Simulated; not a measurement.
# AlSiH (singlet): correlated methods under varied settings at scale of all distances = 2.399, part 2 of 2

Gaussian basis; the settings change from run to run.

### 7 BCCD on UHF/cc-pVDZ

Input file in.yaml:

```yaml
crystal:
  periodic: [false, false, false]
  atoms:
    - {symbol: Si, position_ang: [0.000000, 0.000000, 5.039830]}
    - {symbol: Al, position_ang: [0.000000, 0.000000, -0.606945]}
    - {symbol: H, position_ang: [0.000000, 0.000000, -4.432885]}
basis:
  gaussian: {orbitals: cc-pVDZ}
magnetization: {spin_polarized: true, initial_magnetization: 0}
correlation: {method: bccd, electrons: valence, diis_vectors: 2}
```

Command:

```bash
$ dft run in.yaml --threads 1 --pin off --events-out ev --progress --plain --max-ram 2393MiB
```

Standard output (excerpt; [...] marks lines left out):

```text
Functional definition: HF
  name "HF"
  cite "Fock, Z. Phys. 61, 126 (1930) doi:10.1007/BF01340294"
  parent pbe
[...]
411 factors; integrals over basis functions are off by at most 4.0e-4 eV
[...]
mean field -14455.32250255 eV, -531.2233037993 hartree, gradient 2.2e-6 eV, S^2 2.025645; 56 other end points of the search recorded, 0 dependent functions left out
determinant -14455.32250255 eV, -531.2233037993 hartree, with singles and doubles -14458.35104928 eV, -531.3346008386 hartree
determinant -14455.31685685 eV, -531.2230963237 hartree, with singles and doubles -14458.34615900 eV, -531.3344211244 hartree
determinant -14455.30192554 eV, -531.2225476081 hartree, with singles and doubles -14458.33239991 eV, -531.3339154870 hartree
determinant -14455.26668385 eV, -531.2212524999 hartree, with singles and doubles -14458.30084917 eV, -531.3327560185 hartree
[...]
determinant -14454.94334440 eV, -531.2093699941 hartree, with singles and doubles -14457.97299452 eV, -531.3207075827 hartree
determinant -14454.94327125 eV, -531.2093673060 hartree, with singles and doubles -14457.97295611 eV, -531.3207061711 hartree
determinant -14453.25681327 eV, -531.1473911182 hartree, with singles and doubles -14457.97979312 eV, -531.3209574266 hartree
determinant -14453.22559915 eV, -531.1462440204 hartree, with singles and doubles -14458.00259105 eV, -531.3217952350 hartree
10 core orbitals not correlated: weight in the atoms' cores, before any rotation towards them, 1.000 or more for the frozen orbitals, at most 0.000 for the correlated occupied ones
reference -14455.32250255 eV, -531.2233037993 hartree; 4, 4 occupied and 27, 27 virtual orbitals, 411 factors
second order -2.06218375 eV of doubles, -0.00000000 eV of singles
cycle   1  -3.02698545 eV  change    2.1e-3 eV  update   1.7e-3
[...]
cycle   7  -3.02489573 eV  change    2.9e-6 eV  update   7.2e-6
Total energy: -14458.34739828 eV, -531.3344666669 hartree
```

Wall time 22 s (1 thread of Arm Neoverse V2, shared host).

From the report: ⟨S²⟩ of the determinant 2.026 (pure singlet: 0.00); correlation -3.0249 eV; largest double amplitude 0.11. The determinant is far from a pure spin state, so its energy mixes those of several spin states (harmless only where they are near-degenerate, as at dissociation).

### 8 CCSD(T) on RHF/def2-SVP

Input file in.yaml:

```yaml
crystal:
  periodic: [false, false, false]
  atoms:
    - {symbol: Si, position_ang: [0.000000, 0.000000, 5.039830]}
    - {symbol: Al, position_ang: [0.000000, 0.000000, -0.606945]}
    - {symbol: H, position_ang: [0.000000, 0.000000, -4.432885]}
basis:
  gaussian: {orbitals: def2-SVP, point_charges: [{charge: 1.00, position_ang: [2.547, 0.923, -0.875]}]}
magnetization: {spin_polarized: false}
correlation: {method: ccsd_t, electrons: outside_noble_gas}
```

Same command.

Standard output (excerpt; [...] marks lines left out):

```text
Functional definition: HF
  name "HF"
  cite "Fock, Z. Phys. 61, 126 (1930) doi:10.1007/BF01340294"
  parent pbe
[...]
378 factors; integrals over basis functions are off by at most 3.3e-4 eV
[...]
mean field -14446.76775969 eV, -530.9089227979 hartree, gradient 2.2e-6 eV, S^2 0.000000; 20 other end points of the search recorded, 0 dependent functions left out; unrestricted orbitals would lower it
[...]
determinant -14446.76775969 eV, -530.9089227979 hartree, with singles and doubles -14452.64927964 eV, -531.1250646694 hartree
determinant -14446.59439979 eV, -530.9025519388 hartree, with singles and doubles -14452.59597186 eV, -531.1231056443 hartree
determinant -14446.54791735 eV, -530.9008437406 hartree, with singles and doubles -14452.45571491 eV, -531.1179512967 hartree
determinant -14446.53451505 eV, -530.9003512153 hartree, with singles and doubles -14452.44984964 eV, -531.1177357520 hartree
[...]
determinant -14446.38116802 eV, -530.8947158159 hartree, with singles and doubles -14453.26804018 eV, -531.1478036995 hartree
determinant -14446.35566887 eV, -530.8937787394 hartree, with singles and doubles -14453.26125677 eV, -531.1475544141 hartree
[...]
unrestricted determinant -14452.00421424 eV, -531.1013589530 hartree, S^2 2.0158
10 core orbitals not correlated: weight in the atoms' cores, before any rotation towards them, 1.000 or more for the frozen orbitals, at most 0.000 for the correlated occupied ones
reference -14446.76775969 eV, -530.9089227979 hartree; 4, 4 occupied and 27, 27 virtual orbitals, 378 factors
second order -3.88459111 eV of doubles, -0.00000000 eV of singles
cycle   1  -4.25521338 eV  change    -1.3e0 eV  update   2.0e-1
[...]
cycle 105  -6.67436092 eV  change   -2.2e-6 eV  update   2.7e-6
perturbative correction -0.63490921 eV, -0.0233324832 hartree
WARN: these amplitudes may be one of several solutions (largest doubles amplitude 1.14, level shift 3.18 eV)
WARN: in the space of 8 natural orbitals, full CI finds another state of this spin 1.035 eV below this run's state, or below the method's energy where it doesn't find this run's state
Total energy: -14454.07702983 eV, -531.1775335209 hartree
```

It took 7 s on 1 thread of Arm Neoverse V2, shared host.

From the report: correlation -7.3093 eV; T1 0.235; largest double amplitude 1.14. The report flags that the cluster equations may have other roots.

### 9 CCSD on UHF/6-31G

Input file in.yaml:

```yaml
crystal:
  periodic: [false, false, false]
  atoms:
    - {symbol: Si, position_ang: [0.000000, 0.000000, 5.039830]}
    - {symbol: Al, position_ang: [0.000000, 0.000000, -0.606945]}
    - {symbol: H, position_ang: [0.000000, 0.000000, -4.432885]}
basis:
  gaussian: {orbitals: 6-31G}
magnetization: {spin_polarized: true, initial_magnetization: 0}
correlation: {method: ccsd, electrons: outside_noble_gas}
scf: {lower_state_search: full}
```

The command is unchanged.

Standard output (excerpt; [...] marks lines left out):

```text
Functional definition: HF
  name "HF"
  cite "Fock, Z. Phys. 61, 126 (1930) doi:10.1007/BF01340294"
  parent pbe
[...]
311 factors; integrals over basis functions are off by at most 2.6e-4 eV
[...]
mean field -14454.18163289 eV, -531.1813776127 hartree, gradient 1.8e-9 eV, S^2 2.000296; 62 other end points of the search recorded, 0 dependent functions left out
determinant -14454.18163289 eV, -531.1813776127 hartree, with singles and doubles -14455.62007902 eV, -531.2342395329 hartree
determinant -14454.17594509 eV, -531.1811685899 hartree, with singles and doubles -14455.61471762 eV, -531.2340425050 hartree
determinant -14454.16217521 eV, -531.1806625558 hartree, with singles and doubles -14455.59931896 eV, -531.2334766145 hartree
determinant -14454.11961945 eV, -531.1790986606 hartree, with singles and doubles -14455.55966526 eV, -531.2320193680 hartree
[...]
determinant -14451.55539872 eV, -531.0848652868 hartree, with singles and doubles -14455.62065910 eV, -531.2342608504 hartree
determinant -14451.50403839 eV, -531.0829778295 hartree, with singles and doubles -14454.79732400 eV, -531.2040038436 hartree
determinant -14450.75976305 eV, -531.0556262154 hartree, with singles and doubles -14454.58856122 eV, -531.1963319527 hartree
determinant -14450.99334393 eV, -531.0642101542 hartree, with singles and doubles -14454.46605171 eV, -531.1918298114 hartree
10 core orbitals not correlated: weight in the atoms' cores, before any rotation towards them, 1.000 or more for the frozen orbitals, at most 0.000 for the correlated occupied ones
reference -14454.18163289 eV, -531.1813776127 hartree; 4, 4 occupied and 14, 14 virtual orbitals, 311 factors
second order -0.86186898 eV of doubles, -0.00000000 eV of singles
cycle   1  -1.43973107 eV  change   -9.6e-8 eV  update   6.5e-6
Total energy: -14455.62136397 eV, -531.2342867537 hartree
```

Wall time 13 s (1 thread of Arm Neoverse V2, shared host).

From the report: ⟨S²⟩ of the determinant 2.000 (pure singlet: 0.00); correlation -1.4397 eV; T1 0.007; largest double amplitude 0.11. The determinant is far from a pure spin state, so its energy mixes those of several spin states (harmless only where they are near-degenerate, as at dissociation).

### 10 All runs side by side

 † marks a result that the program doubts.

```csv
level,correlated,functions,energy (eV),time
CCSDT on RHF/cc-pVDZ †,outside noble gas,41,-14457.4834,11 s
CCSD on RHF/cc-pVTZ †,valence,82,-14458.1414,17 s
CISD/cc-pVTZ,outside noble gas,82,-14457.0412,3.5 s
"CASCI(6,4)/def2-SVP †",,41,-14447.1704,0.27 s
"MRCISD+Q(relaxed)(4,6)/6-31G (mean of several states)",valence,28,-14455.7294,4.4 s
BCCD on UHF/cc-pVDZ,valence,41,-14458.3474,22 s
CCSD(T) on RHF/def2-SVP (beside a point charge) †,outside noble gas,41,-14454.0770,7 s
CCSD on UHF/6-31G,outside noble gas,28,-14455.6214,13 s
```

### 11 Results

What follows sums up all 2 parts.

| quantity | value |
| --- | --- |
| runs | 8 |
| quickest | CASCI(6,4)/def2-SVP †, 0.27 s |
| slowest | BCCD on UHF/cc-pVDZ, 22 s |

What this shows: Total energies in different bases, with other cores or another treatment of relativity can't be set against each other. BCCD on UHF/cc-pVDZ took 80 times as long as CASCI(6,4)/def2-SVP †; the jobs differ in more than the method.
